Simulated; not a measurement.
Antifluorite Mg2Ge was calculated with r²SCANh (PAW).

Settings: plane-wave cutoff 520 eV, 8×8×8 k mesh, Fermi–Dirac smearing 0.01 eV, scalar-relativistic PAW data made under PBE.

Cell (relaxed at this level):

```yaml
crystal:
  lattice:
    - [0.00000, 3.18012, 3.18012]
    - [3.18012, 0.00000, 3.18012]
    - [3.18012, 3.18012, 0.00000]
  atoms:
    - { symbol: Mg, position: [0.25000, 0.25000, 0.25000] }
    - { symbol: Mg, position: [0.75000, 0.75000, 0.75000] }
    - { symbol: Ge, position: [0.00000, 0.00000, 0.00000] }
```

**Question.** Give the computed bulk modulus, band gap, smallest direct gap on the k points sampled and pressure derivative B′ of the bulk modulus.

**Answer.** 
- bulk modulus: 56.7 GPa
- band gap: 0.76 eV (on the SCF k mesh) (indirect)
- smallest direct gap on the k points sampled: 2.05 eV
- pressure derivative B′ of the bulk modulus: 4.1

Measured, for comparison: band gap 0.74 eV (temperature not stated, not corrected to a static lattice, indirect, Γ–X; as tabulated in Ryu et al. (2019), arXiv:1905.06140).

Spin–orbit coupling is not included.

The computed numbers hold no vibrational or temperature effects.

Computing time: about 14 core-minutes (a rough figure).

The program is an electronic-structure code.
